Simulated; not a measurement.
MgB2, first-principles data

MgB2:
```xyz
3
Lattice="3.0649 0.0000 0.0000 -1.5325 2.6543 0.0000 0.0000 0.0000 3.5227" Properties=species:S:1:pos:R:3 pbc="T T T"
Mg     0.0000     0.0000     0.0000
B      0.0000     1.7695     1.7614
B      1.5325     0.8848     1.7614
```

Space group P6/mmm (No. 191); conventional cell a = 3.0649 Å, b = 3.0649 Å, c = 3.5227 Å, α = 90.00°, β = 90.00°, γ = 120.00°.

Method: r²SCAN in a plane-wave PAW code. The cell and atoms are relaxed at this level. Other levels are named where they apply.

**Cell and energy**

* **Volume per atom**: 9.55 Å³
* **Density**: 2.66 g/cm³
* **Formation energy from the elements (no fitted shifts)**: -0.18 eV/atom

**Electronic structure**

* **Electronic character**: metallic (no gap)
* **Density of states at the Fermi level**: 0.22 states/eV per atom (mean over ±0.08 eV)

**Mechanics**

* **Bulk modulus (Birch–Murnaghan fit)**: 149 GPa
* **Pressure derivative B′**: 3.5
* **Elastic constants (relaxed ions, GPa)**: C11 = 453, C12 = 53.2, C13 = 29.6, C33 = 284, C44 = 75.1
* **Mechanical stability**: stable (all eigenvalues of C positive)
* **Hill bulk and shear moduli**: 153 and 129 GPa
* **Young's modulus**: 301 GPa
* **Poisson's ratio**: 0.17
* **Debye temperature from the elastic constants**: 1070 K

**Phonons**

- Highest zone-centre frequency = 707 cm⁻¹
- Zone-centre stability = no imaginary mode at Γ

**Charges**

* **Bader charges**: Mg +1.67, B -0.84 e

Measured values beside these (the calculation is for a static lattice, so differences also hold thermal and zero-point effects unless the basis says static lattice):

```tsv
quantity	measured	r²SCAN	basis and source
ΔH_f (eV/atom)	-0.32	-0.18	room temperature; 298 K; as given in Amanda Wang, Ryan Kingsbury, Matthew McDermott et al., Scientific Reports (2021), doi:10.1038/s41598-021-94550-5
```

The r²SCAN relaxation kept the symmetry of its start. As this level gives no gap, shear constants depend on the k-mesh and smearing (Fermi–Dirac, 0.1 eV here). As this level gives no gap, phonon frequencies hold no LO–TO term and depend on the k-mesh and smearing (Fermi–Dirac, 0.1 eV here). On the denser mesh and wider smearing of the elastic run this cell carries a stress of 0.8 GPa. The references are the lowest solids computed at this level, not always the standard phases.

Potentials: the later of the program's two PAW sets.
